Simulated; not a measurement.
# C3H6O2: one molecule under many settings

Aim: run C3H6O2 under a spread of inputs, and see what each costs and gives.

The runs use an electronic-structure code, Gaussian basis; the settings change from run to run.

## 1. The geometry

An earlier PBE0-D4 in a triple-zeta def2 set relaxation fixed the geometry.

11 atoms, charge 0, spin multiplicity 1.

Atoms are counted from 1 here; the program's logs count them from 0.

Bond lengths: C1–O2 1.423 Å, C1–H6 1.091 Å, C1–H7 1.091 Å, C1–H8 1.088 Å, O2–C3 1.341 Å, C3–C4 1.497 Å, C3–O5 1.201 Å, C4–H9 1.092 Å, C4–H10 1.087 Å, C4–H11 1.092 Å. Angles: O2–C1–H6 110.7°, O2–C1–H7 110.7°, O2–C1–H8 105.9°, H6–C1–H7 108.7°, H6–C1–H8 110.5°, H7–C1–H8 110.5°, C1–O2–C3 115.2°, O2–C3–C4 111.1°, O2–C3–O5 123.3°, C4–C3–O5 125.7°, C3–C4–H9 109.9°, C3–C4–H10 109.5°, C3–C4–H11 109.9°, H9–C4–H10 110.1°, H9–C4–H11 107.3°, H10–C4–H11 110.1°.

As a file:

```xyz
11
C3H6O2
C    -1.4406    0.9967    0.5579
O    -0.6447   -0.1657    0.3537
C     0.5254    0.0448   -0.2672
C     1.2848   -1.2353   -0.4321
O     0.8925    1.1285   -0.6324
H    -0.9087    1.7242    1.1726
H    -1.6930    1.4626   -0.3957
H    -2.3407    0.6560    1.0648
H     1.4770   -1.6813    0.5455
H     2.2236   -1.0376   -0.9428
H     0.6898   -1.9498   -1.0039
```

## 2. BLYP/aug-cc-pVTZ

This run has D3(BJ) dispersion.

in.yaml reads:

```yaml
crystal:
  periodic: [false, false, false]
  atoms:
    - {symbol: C, position_ang: [-1.440571, 0.996701, 0.557856]}
    - {symbol: O, position_ang: [-0.644713, -0.165666, 0.353726]}
    - {symbol: C, position_ang: [0.525437, 0.044777, -0.267163]}
    - {symbol: C, position_ang: [1.284793, -1.235316, -0.432082]}
    - {symbol: O, position_ang: [0.892462, 1.128509, -0.632359]}
    - {symbol: H, position_ang: [-0.908701, 1.724221, 1.172649]}
    - {symbol: H, position_ang: [-1.692991, 1.462648, -0.395717]}
    - {symbol: H, position_ang: [-2.340667, 0.655972, 1.064813]}
    - {symbol: H, position_ang: [1.477037, -1.681258, 0.545538]}
    - {symbol: H, position_ang: [2.223630, -1.037633, -0.942799]}
    - {symbol: H, position_ang: [0.689782, -1.949754, -1.003860]}
basis:
  gaussian: {orbitals: aug-cc-pVTZ}
hamiltonian: {xc: {name: BLYP}, dispersion: d3bj}
```

The run is started by

```bash
$ dft run in.yaml --threads 4 --pin off --events-out ev --progress --plain --max-ram 10444MiB
```

Standard output:

```text
Functional definition: BLYP
  name "BLYP"
  cite "Becke, Phys. Rev. A 38, 3098 (1988) doi:10.1103/PhysRevA.38.3098"
  cite "Lee, Yang & Parr, Phys. Rev. B 37, 785 (1988) doi:10.1103/PhysRevB.37.785"
  parameter beta = 0.0042
  parameter a = 0.04918
  parameter b = 0.132
  parameter c = 0.2533
  parameter d = 0.349
  exchange = b88_x(beta = beta)
  correlation = lyp_c(a = a, b = b, c = c, d = d)
1413 factors; their error is unknown
mean field evaluation 1: about -7288.7425 eV, gradient 8.7e1 eV
mean field evaluation 2: about -7258.3048 eV, gradient 1.4e2 eV
mean field evaluation 4: about -7303.5130 eV, gradient 1.5e1 eV
mean field evaluation 8: about -7303.9469 eV, gradient 1.6e-1 eV
mean field evaluation 16: about -7303.9131 eV, gradient 4.0e-4 eV
mean field -7303.91307346 eV, -268.4138546795 hartree, gradient 5.9e-5 eV, S^2 0.000000; 0 other end points of the search recorded, 0 dependent functions left out
reference -7303.91348125 eV, -268.4138696654 hartree; 20, 20 occupied and 348, 348 virtual orbitals, 1413 factors
Total energy: -7304.28477724 eV, -268.4275145415 hartree
```

Wall time 4.4 s (4 threads of Arm Neoverse V1, shared host); peak memory 0.58 GiB.

## 3. B3LYP5/pcseg-2

Set apart from the defaults: charge +1, multiplicity 2, coordinates scaled by 1.05, finite nuclei.

in.yaml reads:

```yaml
crystal:
  periodic: [false, false, false]
  atoms:
    - {symbol: C, position_ang: [-1.512599, 1.046536, 0.585749]}
    - {symbol: O, position_ang: [-0.676948, -0.173949, 0.371412]}
    - {symbol: C, position_ang: [0.551709, 0.047015, -0.280521]}
    - {symbol: C, position_ang: [1.349033, -1.297082, -0.453686]}
    - {symbol: O, position_ang: [0.937085, 1.184934, -0.663977]}
    - {symbol: H, position_ang: [-0.954136, 1.810433, 1.231281]}
    - {symbol: H, position_ang: [-1.777641, 1.535780, -0.415503]}
    - {symbol: H, position_ang: [-2.457700, 0.688770, 1.118054]}
    - {symbol: H, position_ang: [1.550889, -1.765321, 0.572815]}
    - {symbol: H, position_ang: [2.334811, -1.089514, -0.989939]}
    - {symbol: H, position_ang: [0.724271, -2.047242, -1.054053]}
basis:
  gaussian: {orbitals: pcseg-2, nuclear_model: gaussian}
total_charge: 1
magnetization: {spin_polarized: true, initial_magnetization: 1}
hamiltonian: {xc: {name: B3LYP5}}
```

The command is unchanged.

Standard output, cut to the lines that bear on the results:

```text
Functional definition: B3LYP5
  name "B3LYP5"
  cite "Stephens, Devlin, Chabalowski & Frisch, J. Phys. Chem. 98, 11623 (1994) doi:10.1021/j100096a001"
  cite "Becke, Phys. Rev. A 38, 3098 (1988) doi:10.1103/PhysRevA.38.3098"
  cite "Lee, Yang & Parr, Phys. Rev. B 37, 785 (1988) doi:10.1103/PhysRevB.37.785"
  cite "Vosko, Wilk & Nusair, Can. J. Phys. 58, 1200 (1980) doi:10.1139/p80-159"
[...]
1100 factors; their error is unknown
[...]
mean field -7291.53480644 eV, -267.9589617567 hartree, gradient 1.1e-5 eV, S^2 0.756489; 2 other end points of the search recorded, 0 dependent functions left out
reference -7291.53506924 eV, -267.9589714147 hartree; 20, 19 occupied and 214, 215 virtual orbitals, 1100 factors
Total energy: -7291.53506924 eV, -267.9589714147 hartree
```

Run time: 9 s. Hardware: 4 threads of Arm Neoverse V1, shared host; peak memory 0.63 GiB.

⟨S²⟩ 0.756.

## 4. RPA/cc-pVTZ-DK

This run has unrestricted orbitals, coordinates scaled by 1.12, the search for lower states set to light.

in.yaml reads:

```yaml
crystal:
  periodic: [false, false, false]
  atoms:
    - {symbol: C, position_ang: [-1.613439, 1.116305, 0.624799]}
    - {symbol: O, position_ang: [-0.722078, -0.185546, 0.396173]}
    - {symbol: C, position_ang: [0.588489, 0.050150, -0.299223]}
    - {symbol: C, position_ang: [1.438968, -1.383554, -0.483932]}
    - {symbol: O, position_ang: [0.999558, 1.263930, -0.708243]}
    - {symbol: H, position_ang: [-1.017745, 1.931128, 1.313366]}
    - {symbol: H, position_ang: [-1.896150, 1.638165, -0.443203]}
    - {symbol: H, position_ang: [-2.621547, 0.734688, 1.192591]}
    - {symbol: H, position_ang: [1.654282, -1.883009, 0.611002]}
    - {symbol: H, position_ang: [2.490466, -1.162148, -1.055935]}
    - {symbol: H, position_ang: [0.772556, -2.183724, -1.124324]}
basis:
  gaussian: {orbitals: cc-pVTZ-DK}
magnetization: {spin_polarized: true, initial_magnetization: 0}
hamiltonian: {xc: {name: PBE0}}
correlation: {method: rpa}
scf: {lower_state_search: light}
```

Same command.

Standard output, cut to the lines that bear on the results:

```text
Functional definition: PBE0
  name "PBE0"
  cite "Adamo & Barone, J. Chem. Phys. 110, 6158 (1999) doi:10.1063/1.478522"
  cite "Perdew, Burke & Ernzerhof, Phys. Rev. Lett. 77, 3865 (1996) doi:10.1103/PhysRevLett.77.3865"
  parent pbe
[...]
1365 factors; integrals over basis functions are off by at most 9.0e-4 eV
[...]
mean field -7298.28804906 eV, -268.2071388457 hartree, gradient 4.3e-6 eV, S^2 0.000000; 0 other end points of the search recorded, 0 dependent functions left out
5 core orbitals not correlated: weight in the atoms' cores, before any rotation towards them, 1.000 or more for the frozen orbitals, at most 0.000 for the correlated occupied ones
reference -7262.36737926 eV, -266.8870785784 hartree; 15, 15 occupied and 214, 214 virtual orbitals, 1365 factors
Total energy: -7302.27646856 eV, -268.3537105588 hartree
Relativity: scalar
```

It took 7.5 s on 4 threads of Arm Neoverse V1, shared host; peak memory 0.65 GiB.

⟨S²⟩ 0.000.

## 5. wB97X-V/def2-TZVP

Set apart from the defaults: the search for lower states set to full.

in.yaml reads:

```yaml
crystal:
  periodic: [false, false, false]
  atoms:
    - {symbol: C, position_ang: [-1.440571, 0.996701, 0.557856]}
    - {symbol: O, position_ang: [-0.644713, -0.165666, 0.353726]}
    - {symbol: C, position_ang: [0.525437, 0.044777, -0.267163]}
    - {symbol: C, position_ang: [1.284793, -1.235316, -0.432082]}
    - {symbol: O, position_ang: [0.892462, 1.128509, -0.632359]}
    - {symbol: H, position_ang: [-0.908701, 1.724221, 1.172649]}
    - {symbol: H, position_ang: [-1.692991, 1.462648, -0.395717]}
    - {symbol: H, position_ang: [-2.340667, 0.655972, 1.064813]}
    - {symbol: H, position_ang: [1.477037, -1.681258, 0.545538]}
    - {symbol: H, position_ang: [2.223630, -1.037633, -0.942799]}
    - {symbol: H, position_ang: [0.689782, -1.949754, -1.003860]}
basis:
  gaussian: {orbitals: def2-TZVP}
hamiltonian: {xc: {name: wB97X-V}}
scf: {lower_state_search: full}
output: {forces: true}
```

The command is unchanged.

Standard output, cut to the lines that bear on the results:

```text
Functional definition: wB97X-V
  name "wB97X-V"
  cite "Mardirossian & Head-Gordon, Phys. Chem. Chem. Phys. 16, 9904 (2014) doi:10.1039/C3CP54374A"
  cite "Becke, J. Chem. Phys. 107, 8554 (1997) doi:10.1063/1.475007"
  cite "Vydrov & Van Voorhis, J. Chem. Phys. 133, 244103 (2010) doi:10.1063/1.3521275"
[...]
      + integral(e_c_pw_opposite_spin*poly(b97_u_opposite, cos0, cos1)) + vv10(b, c)
1106 factors; their error is unknown
297 factors; integrals over basis functions are off by at most 8.9e-6 eV
[...]
mean field -7303.90441756 eV, -268.4135365812 hartree, gradient 1.6e-5 eV, S^2 0.000000; 0 other end points of the search recorded, 0 dependent functions left out
[...]
reference -7303.90441565 eV, -268.4135365109 hartree; 20, 20 occupied and 171, 171 virtual orbitals, 1106 factors
Total energy: -7303.90441565 eV, -268.4135365109 hartree
[...]
Atom 1 at    -0.644713    -0.165666     0.353726 Å, force    -0.067099    -0.193877     0.066039 eV/Å
Atom 2 at     0.525437     0.044777    -0.267163 Å, force     0.022812    -0.084887     0.002562 eV/Å
Atom 3 at     1.284793    -1.235316    -0.432082 Å, force     0.110181    -0.183102    -0.023705 eV/Å
Atom 4 at     0.892462     1.128509    -0.632359 Å, force     0.075132     0.259911    -0.081148 eV/Å
Atom 5 at    -0.908701     1.724221     1.172649 Å, force     0.026914     0.022439     0.029965 eV/Å
Atom 6 at    -1.692991     1.462648    -0.395717 Å, force    -0.010139     0.010113    -0.043858 eV/Å
Atom 7 at    -2.340667     0.655972     1.064813 Å, force    -0.044294    -0.012399     0.024235 eV/Å
Atom 8 at     1.477037    -1.681258     0.545538 Å, force     0.006907    -0.000458     0.041566 eV/Å
Atom 9 at     2.223630    -1.037633    -0.942799 Å, force     0.050196     0.009652    -0.027199 eV/Å
Atom 10 at     0.689782    -1.949754    -1.003860 Å, force    -0.028680    -0.012511    -0.028612 eV/Å
Dipole moment:    -0.214680    -0.294590     0.157230 e Å
```

It took 7 s on 4 threads of Arm Neoverse V1, shared host; peak memory 0.54 GiB.

Largest force 0.282 eV/Å, dipole 1.91 D.

## 6. PBE0/def2-SVPD

Options: atoms shaken by 0.15 Å, a grid of angular degree 23, a point charge of -1.00 e beside it, the search for lower states set to full.

in.yaml reads:

```yaml
crystal:
  periodic: [false, false, false]
  atoms:
    - {symbol: C, position_ang: [-1.285576, 0.977894, 0.449597]}
    - {symbol: O, position_ang: [-0.749439, -0.304598, 0.190028]}
    - {symbol: C, position_ang: [0.244266, 0.001290, -0.670421]}
    - {symbol: C, position_ang: [1.156322, -1.171508, -0.289079]}
    - {symbol: O, position_ang: [0.872153, 0.976972, -0.536739]}
    - {symbol: H, position_ang: [-0.651542, 1.612708, 1.300751]}
    - {symbol: H, position_ang: [-1.820108, 1.309269, -0.475029]}
    - {symbol: H, position_ang: [-2.556876, 0.633433, 1.020209]}
    - {symbol: H, position_ang: [1.420490, -1.579001, 0.588246]}
    - {symbol: H, position_ang: [2.217272, -1.022543, -1.056766]}
    - {symbol: H, position_ang: [0.909025, -2.031356, -1.234862]}
basis:
  gaussian: {orbitals: def2-SVPD, final_grid: {core_spheres: 8, valence_spheres: 7, degree: 23}, point_charges: [{charge: -1.00, position_ang: [6.534, -0.540, -0.367]}]}
hamiltonian: {xc: {name: PBE0}}
scf: {lower_state_search: full}
output: {forces: true}
```

Same command.

Standard output, cut to the lines that bear on the results:

```text
Functional definition: PBE0
  name "PBE0"
  cite "Adamo & Barone, J. Chem. Phys. 110, 6158 (1999) doi:10.1063/1.478522"
  cite "Perdew, Burke & Ernzerhof, Phys. Rev. Lett. 77, 3865 (1996) doi:10.1103/PhysRevLett.77.3865"
  parent pbe
[...]
1261 factors; their error is unknown
[...]
mean field -7283.43568523 eV, -267.6613245423 hartree, gradient 4.9e-5 eV, S^2 0.000000; 0 other end points of the search recorded, 0 dependent functions left out
[...]
reference -7283.43571744 eV, -267.6613257258 hartree; 20, 20 occupied and 134, 134 virtual orbitals, 1261 factors
Total energy: -7283.43571744 eV, -267.6613257258 hartree
Atom 0 at    -1.285576     0.977894     0.449597 Å, force    -5.701019    -0.860178     4.508029 eV/Å
Atom 1 at    -0.749439    -0.304598     0.190028 Å, force    -2.910801     2.654185    -1.424492 eV/Å
Atom 2 at     0.244266     0.001290    -0.670421 Å, force     4.092993    -6.065455     6.765700 eV/Å
Atom 3 at     1.156322    -1.171508    -0.289079 Å, force     2.955594    -2.894749   -14.317740 eV/Å
Atom 4 at     0.872153     0.976972    -0.536739 Å, force     0.271430     6.144760    -2.651565 eV/Å
Atom 5 at    -0.651542     1.612708     1.300751 Å, force    -1.781713    -1.327242    -2.863793 eV/Å
Atom 6 at    -1.820108     1.309269    -0.475029 Å, force     1.374375     1.054879     0.580982 eV/Å
Atom 7 at    -2.556876     0.633433     1.020209 Å, force     3.857879     1.101130    -0.972293 eV/Å
Atom 8 at     1.420490    -1.579001     0.588246 Å, force     0.256750    -1.122618     3.881878 eV/Å
Atom 9 at     2.217272    -1.022543    -1.056766 Å, force    -2.508593     0.160656     3.074883 eV/Å
Atom 10 at     0.909025    -2.031356    -1.234862 Å, force     0.104586     1.180343     3.419851 eV/Å
Dipole moment:     0.024662    -0.067801    -0.024642 e Å
```

Run time: 1.6 s. Hardware: 4 threads of Arm Neoverse V1, shared host; peak memory 0.33 GiB.

Largest force 14.903 eV/Å, dipole 0.37 D.

[end of part 1 of 2]
